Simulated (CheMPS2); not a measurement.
# P2 (diphosphorus): DMRG/ANO-RCC-MB, part 1 of 2

What is the vertical ionisation energy of P2 (diphosphorus) at DMRG/ANO-RCC-MB? 

Program for the calculation: CheMPS2 1.8.12.

3 further runs of the same task are left out: 3 set aside as unsound or not needed.

**What was measured.**

From NIST CCCBDB, for the gas: vertical ionisation energy 10.62 eV.

The results are compared with them further down.

## (1) The molecule

P2: 2 atoms, total charge 0, spin state singlet. As SMILES, `P#P`. Geometry: the measured bond length.

Bond lengths: P1–P2 1.893 Å.

## (2) The energy at DMRG/ANO-RCC-MB

File integrals.py:

```python
from pyscf import ao2mo, cc, dft, gto, mcscf, mp, scf
from pyscf.tools import fcidump

geom = [
    ("P", (0.000000, 0.000000, 0.000000)),
    ("P", (0.000000, 0.000000, 1.893400)),
]
mol = gto.M(
    atom=geom,
    basis="ano-rcc-mb",
    charge=0,
    spin=0,
    verbose=3,
    max_memory=2000,
)
print("nao                            = %d" % (mol.nao))
mf = scf.RHF(mol)
mf.conv_tol = 1e-10
mf.max_cycle = 200
mf.kernel()
if not mf.converged:
    mf = mf.newton().run(mf.mo_coeff, mf.mo_occ)
print("E(HF)                          = %.10f" % (mf.e_tot))
ref = mf
pt = mp.MP2(ref, frozen=10).run()
mycc = cc.CCSD(ref, frozen=10)
mycc.max_cycle = 150
mycc.kernel()
print("E(MP2)                         = %.10f" % (pt.e_tot))
if mycc.converged:
    print(f"E(CCSD)                        = {mycc.e_tot:.10f}")
    print(f"CCSD(T) total energy           = {mycc.e_tot + mycc.ccsd_t():.10f}")
    print("T1                             = %.4f" % (mycc.get_t1_diagnostic()))
ks = dft.RKS(mol, xc="m062x").set(conv_tol=1e-9, verbose=3).run()
if ks.converged:
    print(f"E(M06-2X)                      = {ks.e_tot:.8f}")
ks = dft.RKS(mol, xc="hse06").set(conv_tol=1e-9, verbose=3).run()
if ks.converged:
    print(f"E(HSE06)                       = {ks.e_tot:.8f}")
ks = dft.RKS(mol, xc="bhandhlyp").set(conv_tol=1e-9, verbose=3).run()
if ks.converged:
    print(f"E(BHLYP)                       = {ks.e_tot:.8f}")
ks = dft.RKS(mol, xc="r2scan").set(conv_tol=1e-9, verbose=3).run()
if ks.converged:
    print("E(r2SCAN)                      = %.8f" % (ks.e_tot))
occ_no, mo = mcscf.addons.make_natural_orbitals(mp.MP2(mf, frozen=10).run())
mf.mo_coeff = mo
cas = mcscf.CASCI(mf, 8, 10)
h1, ecore = cas.get_h1eff()
fcidump.from_integrals("FCIDUMP", h1, cas.get_h2eff(), 8, 10, nuc=ecore, ms=0)
ci = mcscf.CASCI(mf, 8, (5, 5))
ci.fix_spin_(ss=0)
ci.fcisolver.conv_tol = 1e-10
ci.fcisolver.max_cycle = 200
ci.kernel()
print(f"E(FCI)                         = {ci.e_tot:.10f}")
```

File dmrg.input:

```
FCIDUMP = FCIDUMP
GROUP = 0
MULTIPLICITY = 1
NELECTRONS = 10
IRREP = 0
EXCITATION = 0
SWEEP_STATES = 75, 100, 100
SWEEP_ENERGY_CONV = 1e-05, 1e-05, 1e-07
SWEEP_MAX_SWEEPS = 4, 3, 6
SWEEP_NOISE_PREFAC = 0.05, 0.005, 0.0
SWEEP_DVDSON_RTOL = 3e-04, 3e-04, 3e-05
NOCC = 0
NACT = 8
NVIR = 0
MOLCAS_FIEDLER = TRUE
PRINT_CORR = TRUE
TMP_FOLDER = .
```

Launch:

```bash
$ python integrals.py && chemps2 --file=dmrg.input
```

Output:

```text
$ python integrals.py
nao                            = 18
converged SCF energy = -680.961436273256
E(HF)                          = -680.9614362733
E(RMP2) = -681.060490841099  E_corr = -0.0990545678424617
E(SCS-RMP2) = -681.058151681687  E_corr = -0.0967154084304566
E(CCSD) = -681.0613217749569  E_corr = -0.09988550170070838
E(MP2)                         = -681.0604908411
E(CCSD)                        = -681.0613217750
CCSD(T) correction = -0.00152317089271403
CCSD(T) total energy           = -681.0628449458
T1                             = 0.0052
converged SCF energy = -682.193312691871
E(M06-2X)                      = -682.19331269
converged SCF energy = -681.989020583035
E(HSE06)                       = -681.98902058
converged SCF energy = -682.201250484779
E(BHLYP)                       = -682.20125048
converged SCF energy = -682.16414885412
E(r2SCAN)                      = -682.16414885
E(RMP2) = -681.060490841099  E_corr = -0.0990545678424617
E(SCS-RMP2) = -681.058151681687  E_corr = -0.0967154084304566
CASCI E = -681.064881283393  E(CI) = -19.7238267593588  S^2 = 0.0000000
E(FCI)                         = -681.0648812834

$ chemps2 --file=dmrg.input

Running chemps2 version 1.8.12 () with the following options:

   FCIDUMP            = FCIDUMP
   GROUP              = c1
   MULTIPLICITY       = 1
   NELECTRONS         = 10
   IRREP              = A
   EXCITATION         = 0
   SWEEP_STATES       = [ 75 ; 100 ; 100 ]
   SWEEP_ENERGY_CONV  = [ 1e-05 ; 1e-05 ; 1e-07 ]
   SWEEP_MAX_SWEEPS   = [ 4 ; 3 ; 6 ]
   SWEEP_NOISE_PREFAC = [ 0.05 ; 0.005 ; 0 ]
   SWEEP_DVDSON_RTOL  = [ 0.0003 ; 0.0003 ; 3e-05 ]
   NOCC               = [ 0 ]
   NACT               = [ 8 ]
   NVIR               = [ 0 ]
   MOLCAS_2RDM        =
   MOLCAS_3RDM        =
   MOLCAS_F4RDM       =
   MOLCAS_FOCK        =
   MOLCAS_FIEDLER     = TRUE
   MOLCAS_MPS         = FALSE
   MOLCAS_STATE_AVG   = FALSE
   PRINT_CORR         = TRUE
   TMP_FOLDER         = .

CheMPS2::Hamiltonian : Reading FCIDUMP file FCIDUMP
CheMPS2::Hamiltonian : Finished reading FCIDUMP file FCIDUMP
   EdmistonRuedenberg::FiedlerGlobal : Cost function at start = 29.1370429514955
   EdmistonRuedenberg::FiedlerGlobal : Cost function at end   = 18.3007651156984
   EdmistonRuedenberg::FiedlerGlobal : Reordering = [ 3, 5, 7, 2, 1, 0, 6, 4 ].

   CheMPS2: a spin-adapted implementation of DMRG for ab initio quantum chemistry

   Stats: nIt(DAVIDSON) = 14
Energy at sites (6, 7) is -679.766222645825
   Stats: nIt(DAVIDSON) = 19
Energy at sites (5, 6) is -680.273703015005
   Stats: nIt(DAVIDSON) = 19
Energy at sites (4, 5) is -680.868102230149
   Stats: nIt(DAVIDSON) = 14
Energy at sites (3, 4) is -681.064881211861
   Stats: nIt(DAVIDSON) = 1
Energy at sites (2, 3) is -681.064881211861
   Stats: nIt(DAVIDSON) = 1
Energy at sites (1, 2) is -681.064881211861
******************************************************************
***  Information on left sweep 0 of instruction 0:
***     Elapsed wall time        = 0.320556 seconds
***     Minimum energy           = -681.064881211861
***     Maximum discarded weight = 0
******************************************************************
   Stats: nIt(DAVIDSON) = 1
Energy at sites (0, 1) is -681.064881211861
   Stats: nIt(DAVIDSON) = 1
Energy at sites (1, 2) is -681.064881211861
   Stats: nIt(DAVIDSON) = 1
Energy at sites (2, 3) is -681.064881211861
   Stats: nIt(DAVIDSON) = 1
Energy at sites (3, 4) is -681.064881211861
   Stats: nIt(DAVIDSON) = 1
Energy at sites (4, 5) is -681.064881211861
   Stats: nIt(DAVIDSON) = 1
Energy at sites (5, 6) is -681.064881211861
******************************************************************
***  Information on right sweep 0 of instruction 0:
***     Elapsed wall time        = 0.043722 seconds
***     Minimum energy           = -681.064881211861
***     Maximum discarded weight = 0
***     Energy difference with respect to previous leftright sweep = 681.064881211861
******************************************************************
[... 6 site updates ...]
******************************************************************
***  Information on left sweep 1 of instruction 0:
***     Elapsed wall time        = 0.043971 seconds
***     Minimum energy           = -681.064881211861
***     Maximum discarded weight = 0
******************************************************************
[... 6 site updates ...]
******************************************************************
***  Information on right sweep 1 of instruction 0:
***     Elapsed wall time        = 0.043943 seconds
***     Minimum energy           = -681.064881211861
***     Maximum discarded weight = 0
***     Energy difference with respect to previous leftright sweep = 0
******************************************************************
***  Information on completed instruction 0:
***     The reduced virtual dimension DSU(2)               = 75
***     The total number of reduced MPS variables          = 2294
***     Minimum energy encountered during all instructions = -681.064881211861
***     Minimum energy encountered during the last sweep   = -681.064881211861
***     Maximum discarded weight during the last sweep     = 0
******************************************************************
[... 6 site updates ...]
******************************************************************
***  Information on left sweep 0 of instruction 1:
***     Elapsed wall time        = 0.044044 seconds
***     Minimum energy           = -681.064881211861
***     Maximum discarded weight = 0
******************************************************************
[... 6 site updates ...]
******************************************************************
***  Information on right sweep 0 of instruction 1:
***     Elapsed wall time        = 0.0441 seconds
***     Minimum energy           = -681.064881211861
***     Maximum discarded weight = 0
***     Energy difference with respect to previous leftright sweep = 0
******************************************************************
***  Information on completed instruction 1:
***     The reduced virtual dimension DSU(2)               = 100
***     The total number of reduced MPS variables          = 2294
***     Minimum energy encountered during all instructions = -681.064881211861
***     Minimum energy encountered during the last sweep   = -681.064881211861
***     Maximum discarded weight during the last sweep     = 0
******************************************************************
[... 6 site updates ...]
******************************************************************
***  Information on left sweep 0 of instruction 2:
***     Elapsed wall time        = 0.084189 seconds
***     Minimum energy           = -681.064881283197
***     Maximum discarded weight = 0
******************************************************************
[... 6 site updates ...]
******************************************************************
***  Information on right sweep 0 of instruction 2:
***     Elapsed wall time        = 0.043902 seconds
***     Minimum energy           = -681.064881283197
***     Maximum discarded weight = 0
***     Energy difference with respect to previous leftright sweep = 7.13361032467219e-08
******************************************************************
***  Information on completed instruction 2:
***     The reduced virtual dimension DSU(2)               = 100
***     The total number of reduced MPS variables          = 2294
***     Minimum energy encountered during all instructions = -681.064881283197
***     Minimum energy encountered during the last sweep   = -681.064881283197
***     Maximum discarded weight during the last sweep     = 0
******************************************************************
********************************************
***  2-RDM and Correlations calculation  ***
********************************************
   N(N-1)                     = 90
   Double trace of DMRG 2-RDM = 90
   Econst + 0.5 * trace(2DM-A * Ham) = -681.064881283197
   NOON of irrep A = [ 1.99453193078599 , 1.98380824529088 , 1.96804371984706 , 1.90171948885603 , 1.90171843196552 , 0.108276473093993 , 0.108275614932608 , 0.0336260952279199 ].
   Single-orbital entropies (Hamiltonian index order is used!) = [ 0.0324499240256993 , 0.0574290606554372 , 0.151615423814297 , 0.322089551856882 , 0.322087956916184 , 0.338836192431163 , 0.338835130418123 , 0.158686353517057 ].
   Idistance(0) = 1.53465309733148
   Idistance(1) = 3.91156504710548
   Idistance(2) = 16.8021322991238
***************************************************
***  Timing information 2-RDM and Correlations  ***
***************************************************
***     Elapsed wall time        = 0.046788 seconds
***************************************************
--------------------------------------------------------
Spin correlation function = 4 * ( < S_i^z S_j^z > - < S_i^z > * < S_j^z > )
Hamiltonian index order is used!

   Columns 1 to 8

    0.003131   -0.000749   -0.000944   -0.000653   -0.000653   -0.000300   -0.000300    0.000468
   -0.000749    0.001636   -0.000245    0.000028    0.000028   -0.000038   -0.000038   -0.000622
   -0.000944   -0.000245    0.021690   -0.002992   -0.002992    0.002243    0.002243   -0.019003
   -0.000653    0.000028   -0.002992    0.038078   -0.019097   -0.022954    0.005667    0.001923
   -0.000653    0.000028   -0.002992   -0.019097    0.038078    0.005667   -0.022954    0.001923
   -0.000300   -0.000038    0.002243   -0.022954    0.005667    0.038078   -0.019097   -0.003600
   -0.000300   -0.000038    0.002243    0.005667   -0.022954   -0.019097    0.038078   -0.003600
    0.000468   -0.000622   -0.019003    0.001923    0.001923   -0.003600   -0.003600    0.022512

--------------------------------------------------------
Spin-flip correlation function = < S_i^+ S_j^- > + < S_i^- S_j^+ >
Hamiltonian index order is used!

   Columns 1 to 8

    0.003131   -0.000749   -0.000944   -0.000653   -0.000653   -0.000300   -0.000300    0.000468
   -0.000749    0.001636   -0.000245    0.000028    0.000028   -0.000038   -0.000038   -0.000622
   -0.000944   -0.000245    0.021690   -0.002992   -0.002992    0.002243    0.002243   -0.019003
   -0.000653    0.000028   -0.002992    0.038078   -0.019097   -0.022954    0.005667    0.001923
   -0.000653    0.000028   -0.002992   -0.019097    0.038078    0.005667   -0.022954    0.001923
   -0.000300   -0.000038    0.002243   -0.022954    0.005667    0.038078   -0.019097   -0.003600
   -0.000300   -0.000038    0.002243    0.005667   -0.022954   -0.019097    0.038078   -0.003600
    0.000468   -0.000622   -0.019003    0.001923    0.001923   -0.003600   -0.003600    0.022512

--------------------------------------------------------
Density correlation function = < n_i n_j > - < n_i > * < n_j >
Hamiltonian index order is used!

   Columns 1 to 8

    0.007800    0.000874    0.001029    0.000658    0.000658   -0.004010   -0.004010   -0.002999
    0.000874    0.031366    0.000458   -0.000659   -0.000659   -0.013498   -0.013497   -0.004384
    0.001029    0.000458    0.041176    0.012422    0.012422   -0.015693   -0.015693   -0.036121
    0.000658   -0.000659    0.012422    0.148826    0.034328   -0.136286   -0.045437   -0.013853
    0.000658   -0.000659    0.012422    0.034328    0.148824   -0.045436   -0.136285   -0.013852
   -0.004010   -0.013498   -0.015693   -0.136286   -0.045436    0.166751    0.034804    0.013368
   -0.004010   -0.013497   -0.015693   -0.045437   -0.136285    0.034804    0.166750    0.013368
   -0.002999   -0.004384   -0.036121   -0.013853   -0.013852    0.013368    0.013368    0.044474

--------------------------------------------------------
Singlet diradical correlation function = < d_i,up d_j,down > + < d_i,down d_j,up > - < d_i,up > * < d_j,down > - < d_i,down > * < d_j,up >
Hamiltonian index order is used!

   Columns 1 to 8

   -0.000005    0.000758    0.001023    0.000764    0.000764    0.000588    0.000588    0.000578
    0.000758   -0.000001    0.000373    0.000158    0.000158    0.000191    0.000191    0.000709
    0.001023    0.000373   -0.000235    0.006220    0.006220    0.003602    0.003602    0.019502
    0.000764    0.000158    0.006220   -0.000725    0.022242    0.025794    0.006888    0.004032
    0.000764    0.000158    0.006220    0.022242   -0.000725    0.006888    0.025794    0.004032
    0.000588    0.000191    0.003602    0.025794    0.006888   -0.000725    0.022242    0.006794
    0.000588    0.000191    0.003602    0.006888    0.025794    0.022242   -0.000725    0.006793
    0.000578    0.000709    0.019502    0.004032    0.004032    0.006794    0.006793   -0.000253

--------------------------------------------------------
Two-orbital mutual information = 0.5 * ( s1(i) + s1(j) - s2(i,j) ) * ( 1 - delta(i,j) )
Hamiltonian index order is used!

   Columns 1 to 8

    0           0.003761    0.003401    0.001889    0.001889    0.003708    0.003708    0.004305
    0.003761    0           0.002376    0.004319    0.004319    0.014823    0.014822    0.008250
    0.003401    0.002376    0           0.012271    0.012271    0.013970    0.013970    0.078098
    0.001889    0.004319    0.012271    0           0.049369    0.168827    0.037588    0.012694
    0.001889    0.004319    0.012271    0.049369    0           0.037587    0.168826    0.012694
    0.003708    0.014823    0.013970    0.168827    0.037587    0           0.050541    0.013527
    0.003708    0.014822    0.013970    0.037588    0.168826    0.050541    0           0.013527
    0.004305    0.008250    0.078098    0.012694    0.012694    0.013527    0.013527    0

--------------------------------------------------------
```

Run time: 6.8 s. Hardware: 1 thread of Arm Neoverse V1, shared host; peak memory 0.17 GiB.

(Continued in part 2 of 2.)
